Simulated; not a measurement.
## Work function of Mg(0001) slab by several functionals

All runs by the program (plane waves, PAW, no spin-orbit coupling): 8 layers on the in-plane lattice of PBE, ions relaxed at each level.

```tsv
level	work function (eV)	rough cost against PBE (one kind of shared host)
LDA	3.85	within a factor of 2
PBE	3.69	1
PBEsol	…	within a factor of 2
r2SCAN	…	about 3 times
```

Problem. Complete the blanks.

Solution. 
- PBEsol, work function (eV): 3.75
- r2SCAN, work function (eV): 3.80

Problem. Which level lies nearest to measurement, and on which side does PBE miss?

Solution. Measured (a polycrystalline sample, not this face): 3.66 eV (measured; Richard Tran, Xiang-Guo Li, Joseph H. Montoya et al., Surface Science (2019), arXiv:1902.07811). Misses: LDA +0.19, PBE +0.03, PBEsol +0.09, r2SCAN +0.14 eV. Nearest is PBE, though measured values of one face scatter by 0.1 eV or more.

The program is a code for electronic structure.
